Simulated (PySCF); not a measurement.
# [CH3]− (SMILES [CH3-]): levels of theory compared

Wanted: a comparison of 6 runs (B2PLYP/6-31G, M06-2X/6-31G, wB97X-V/6-31G, UMP2/6-31G, BCCD(T)/6-31G, CCSD(T)/6-31G) of [CH3]−. Input form: a Python script.

The results are computed with PySCF 2.14.0.

2 further runs of the same task are left out: 2 set aside as unsound or not needed.

### Step 1. The structure to begin with

[CH3]−: 4 atoms, total charge -1, spin state singlet. As SMILES, `[CH3-]`. The C1–H3 distance was set to 2.444 Å, away from the relaxed value. At this shape a bond of the SMILES string is far longer than usual.

Bond lengths: C1–H2 1.111 Å, C1–H4 1.111 Å. Angles: H2–C1–H4 104.7°.

### Step 2. The energy at B2PLYP/6-31G (run 1)

The input, job.py:

```python
from pyscf import gto, dft, mp

molecule = gto.M(
    atom='''
C    0.617976  -0.212774   1.352043
H    0.898876   0.842596   1.556083
H   -0.783290  -0.107350  -0.647820
H    1.559416  -0.694984   1.012173
''',
    verbose=4,
    basis='6-31g',
    max_memory=1860,
    charge=-1,
)

ks = dft.RKS(molecule)
ks.xc = '0.53*HF + 0.47*B88, 0.73*LYP'
ks.grids.level = 5
ks.conv_tol = 1e-10
ks.kernel()
if not ks.converged:
    ks = ks.newton().run(ks.mo_coeff, ks.mo_occ)

pt = mp.MP2(ks, frozen=1).run()
energy = ks.e_tot + 0.27 * pt.e_corr
print('PT2 part  %.8f' % (0.27 * pt.e_corr))
print('E = %.10f Eh' % energy)
```

Started as:

```sh
OMP_NUM_THREADS=1 python job.py
```

Standard output:

```text
PySCF version 2.14.0

[INPUT] num. atoms = 4
[INPUT] num. electrons = 10
[INPUT] charge = -1
[INPUT] spin (= nelec alpha-beta = 2S) = 0
[INPUT] symmetry False subgroup None
[INPUT] Mole.unit = angstrom
[INPUT] Symbol           X                Y                Z      unit          X                Y                Z       unit  Magmom
[INPUT]  1 C      0.617976000000  -0.212774000000   1.352043000000 AA    1.167805391554  -0.402084586428   2.554990978635 Bohr   0.0
[INPUT]  2 H      0.898876000000   0.842596000000   1.556083000000 AA    1.698629459945   1.592275673654   2.940570697092 Bohr   0.0
[INPUT]  3 H     -0.783290000000  -0.107350000000  -0.647820000000 AA   -1.480203576111  -0.202862099472  -1.224202378016 Bohr   0.0
[INPUT]  4 H      1.559416000000  -0.694984000000   1.012173000000 AA    2.946869154265  -1.313329420955   1.912729760679 Bohr   0.0

nuclear repulsion = 7.67650319395265
number of shells = 11
number of NR pGTOs = 34
number of NR cGTOs = 15
basis = 6-31g
ecp = {}

******** <class 'pyscf.dft.rks.RKS'> ********
method = RKS
initial guess = minao
damping factor = 0
level_shift factor = 0
DIIS = <class 'pyscf.scf.diis.CDIIS'>
diis_start_cycle = 1
diis_space = 8
diis_damp = 0
SCF conv_tol = 1e-10
SCF conv_tol_grad = None
SCF max_cycles = 50
direct_scf = True
direct_scf_tol = 1e-13
XC library pyscf.dft.libxc version 7.0.0
    S. Lehtola, C. Steigemann, M. J.T. Oliveira, and M. A.L. Marques.,  SoftwareX 7, 1–5 (2018)
XC functionals = 0.53*HF + 0.47*B88, 0.73*LYP
    A. D. Becke.,  Phys. Rev. A 38, 3098 (1988)
    C. Lee, W. Yang, and R. G. Parr.,  Phys. Rev. B 37, 785 (1988)
    B. Miehlich, A. Savin, H. Stoll, and H. Preuss.,  Chem. Phys. Lett. 157, 200 (1989)
radial grids:
    Treutler-Ahlrichs [JCP 102, 346 (1995); DOI:10.1063/1.469408] (M4) radial grids

becke partition: Becke, JCP 88, 2547 (1988); DOI:10.1063/1.454033
pruning grids: <function nwchem_prune>
grids dens level: 5
symmetrized grids: False
atomic radii adjust function: <function treutler_atomic_radii_adjust>
small_rho_cutoff = 0
Set gradient conv threshold to 1e-05
Initial guess from minao.
tot grids = 113600
init E= -39.2312294299692
  HOMO = -0.195721022376508  LUMO = -0.103123193407562  gap/eV = 2.51972
cycle= 1 E= -39.5131492771084  delta_E= -0.282  |g|= 0.224  |ddm|= 1.53
  HOMO = 0.0708538955319591  LUMO = 0.288913757246075  gap/eV = 5.93371
cycle= 2 E= -39.5200941217338  delta_E= -0.00694  |g|= 0.201  |ddm|= 0.661
  HOMO = 0.0383742619118246  LUMO = 0.2446438364661  gap/eV = 5.61288
cycle= 3 E= -39.5339560786712  delta_E= -0.0139  |g|= 0.0281  |ddm|= 0.297
  HOMO = 0.0301781971463975  LUMO = 0.244797679081417  gap/eV = 5.84009
cycle= 4 E= -39.5345310427275  delta_E= -0.000575  |g|= 0.0112  |ddm|= 0.0608
  HOMO = 0.030469947584848  LUMO = 0.244633039678352  gap/eV = 5.82767
cycle= 5 E= -39.5346597426109  delta_E= -0.000129  |g|= 0.00358  |ddm|= 0.0363
  HOMO = 0.0296885140221013  LUMO = 0.244596400553048  gap/eV = 5.84794
cycle= 6 E= -39.5346948453703  delta_E= -3.51e-05  |g|= 0.000831  |ddm|= 0.0278
  HOMO = 0.0294353184928955  LUMO = 0.244562707315684  gap/eV = 5.85391
cycle= 7 E= -39.53469635845  delta_E= -1.51e-06  |g|= 7.45e-05  |ddm|= 0.00639
  HOMO = 0.0294094884803282  LUMO = 0.244540930488731  gap/eV = 5.85402
cycle= 8 E= -39.5346963642839  delta_E= -5.83e-09  |g|= 1.37e-05  |ddm|= 0.000388
  HOMO = 0.0294075497208814  LUMO = 0.244539892481864  gap/eV = 5.85405
cycle= 9 E= -39.5346963644723  delta_E= -1.88e-10  |g|= 1.74e-06  |ddm|= 8.18e-05
  HOMO = 0.0294078579741051  LUMO = 0.244539713086722  gap/eV = 5.85404
cycle= 10 E= -39.534696364476  delta_E= -3.73e-12  |g|= 1.49e-07  |ddm|= 1.7e-05
  HOMO = 0.0294078244092448  LUMO = 0.244539695883419  gap/eV = 5.85404
Extra cycle  E= -39.5346963644761  delta_E= -3.55e-14  |g|= 8.09e-08  |ddm|= 7.06e-07
converged SCF energy = -39.5346963644761

******** <class 'pyscf.mp.mp2.RMP2'> ********
nocc = 4, nmo = 14
frozen orbitals 1
E(RMP2) = -39.6720996011941  E_corr = -0.137403236718041
E(SCS-RMP2) = -39.6830207971772  E_corr = -0.148324432701113
E_corr(same-spin) = -0.0191070592621571
E_corr(oppo-spin) = -0.118296177455884
PT2 part  -0.03709887
E = -39.5717952384 Eh
```

Wall time 1.4 s (1 thread of Arm Neoverse V2, shared host); peak memory 0.17 GiB.

### Step 3. A single-point energy at M06-2X/6-31G (run 2)

The input, mol.xyz:

```xyz
4

C      0.617976    -0.212774     1.352043
H      0.898876     0.842596     1.556083
H     -0.783290    -0.107350    -0.647820
H      1.559416    -0.694984     1.012173
```

The input, run.py:

```python
from pyscf import gto, dft

mol = gto.Mole()
mol.atom = 'mol.xyz'
mol.verbose = 3
mol.max_memory = 1860
mol.spin = 0
mol.charge = -1
mol.basis = '6-31g'
mol.build()

mf = dft.RKS(mol, xc='m06-2x')
mf.conv_tol = 1e-10
mf.grids.level = 5
mf.kernel()
if not mf.converged:
    mf = mf.newton().run(mf.mo_coeff, mf.mo_occ)

energy = mf.e_tot
print('E = %.10f Eh' % energy)
```

Started as:

```sh
OMP_NUM_THREADS=1 python run.py
```

Standard output:

```text
converged SCF energy = -39.6126249775573
E = -39.6126249776 Eh
```

Run time: 1.8 s. Hardware: 1 thread of Arm Neoverse V2, shared host; peak memory 0.17 GiB.

Run 3 isn't shown in full; the table further down has it.

### Step 4. A single-point energy at UMP2/6-31G (run 4)

The input, job.py:

```python
from pyscf import gto, mp

mol = gto.Mole()
mol.atom = '''
C        0.617976      -0.212774       1.352043
H        0.898876       0.842596       1.556083
H       -0.783290      -0.107350      -0.647820
H        1.559416      -0.694984       1.012173
'''
mol.verbose = 3
mol.max_memory = 1860
mol.charge = -1
mol.spin = 0
mol.basis = '6-31g'
mol.build()

hf = mol.UHF()
hf.conv_tol = 1e-10
hf.kernel()
if not hf.converged:
    hf = hf.newton().run(hf.mo_coeff, hf.mo_occ)
for _ in range(3):
    mo, _, stable, _ = hf.stability(return_status=True)
    if stable:
        break
    hf.kernel(hf.make_rdm1(mo, hf.mo_occ))

pt = mp.MP2(hf, frozen=1).run()
e_final = pt.e_tot
print('E(%s) = %.9f' % ('MP2', e_final))
```

Started as:

```sh
OMP_NUM_THREADS=1 python job.py
```

Standard output:

```text
converged SCF energy = -39.3209367319802  <S^2> = 5.8601124e-11  2S+1 = 1
<class 'pyscf.scf.uhf.UHF'> wavefunction has an internal instability
converged SCF energy = -39.3427052201807  <S^2> = 0.79608471  2S+1 = 2.0455656
<class 'pyscf.scf.uhf.UHF'> wavefunction is stable in the internal stability analysis
E(UMP2) = -39.4224202353215  E_corr = -0.0797150151408596
E(SCS-UMP2) = -39.4257430940881  E_corr = -0.0830378739073897
E(MP2) = -39.422420235
```

Run time: 0.6 s. Hardware: 1 thread of Arm Neoverse V2, shared host; peak memory 0.12 GiB.

Run 5 isn't shown in full; the table further down has it.

### Step 5. The energy at CCSD(T)/6-31G (run 6)

The input, geometry.xyz:

```xyz
4

C      0.617976    -0.212774     1.352043
H      0.898876     0.842596     1.556083
H     -0.783290    -0.107350    -0.647820
H      1.559416    -0.694984     1.012173
```

The input, calc.py:

```python
from pyscf import gto, cc

system = gto.M(
    atom='geometry.xyz',
    max_memory=1860,
    charge=-1,
    basis='6-31g',
    verbose=3,
)

hf = system.RHF()
hf.conv_tol = 1e-10
hf.kernel()
if not hf.converged:
    hf = hf.newton().run(hf.mo_coeff, hf.mo_occ)

mycc = cc.CCSD(hf, frozen=1)
mycc.kernel()
e_t = mycc.ccsd_t()
e_final = mycc.e_tot + e_t
print('E(%s) = %.9f' % ('CCSD(T)', e_final))
```

Started as:

```sh
OMP_NUM_THREADS=1 python calc.py
```

Standard output:

```text
converged SCF energy = -39.3209367319794
E(CCSD) = -39.4481900700801  E_corr = -0.1272533381006698
CCSD(T) correction = -0.00767919604652623
E(CCSD(T)) = -39.455869266
```

It took 0.62 s on 1 thread of Arm Neoverse V2, shared host; peak memory 0.12 GiB.

### Step 6. All runs side by side

```
run          level  frozen core orbitals  nlc grid  energy (Eh)  HOMO energy (eV)  LUMO energy (eV)  HOMO–LUMO gap (eV)  wall time
  1   B2PLYP/6-31G                     1         –   -39.571795              0.80              6.65                5.85      1.4 s
  2   M06-2X/6-31G                     –         –   -39.612625              0.78              6.14                5.36      1.8 s
  3  wB97X-V/6-31G                     –         1   -39.625776             -0.52              7.41                7.93      6.9 s
  4     UMP2/6-31G                     1         –   -39.422420             -0.78              9.27               10.05      0.6 s
  5  BCCD(T)/6-31G                     1         –   -39.454544                 –                 –                   –     0.84 s
  6  CCSD(T)/6-31G                     1         –   -39.455869             -0.63              9.05                9.68     0.62 s
```

### Step 7. Summary of results

```
                                                    quantity         value
                                         run 6: total energy  -39.45587 Eh
                  run 6: HOMO energy (Hartree–Fock orbitals)      -0.63 eV
                  run 6: LUMO energy (Hartree–Fock orbitals)       9.05 eV
run 6: HOMO–LUMO gap (to an unbound level, set by the basis)       9.68 eV
           run 6: correlation energy (1 core orbital frozen)    -134.9 mEh
                                       run 6: (T) correction     -7.68 mEh
                                        run 6: T1 diagnostic         0.070
```

In words: Over runs 1, 2, 3 the HOMO–LUMO gap runs from 5.36 eV (M06-2X/6-31G) to 7.93 eV (wB97X-V/6-31G). The empty levels of an anion lie above zero and hang on the basis. Totals of different functionals can't be ranked against each other. In runs 1, 2 the HOMO lies above zero, so the outermost electron may be held by the basis alone. In run 6 the T1 diagnostic is large, so a single reference may not serve. Spin contamination of the reference: run 4 ⟨S²⟩ = 0.80. Where it is this large, the reference is a mixture of spin states, and values that rest on it are in doubt. All runs together took 12 s, the longest 6.9 s.
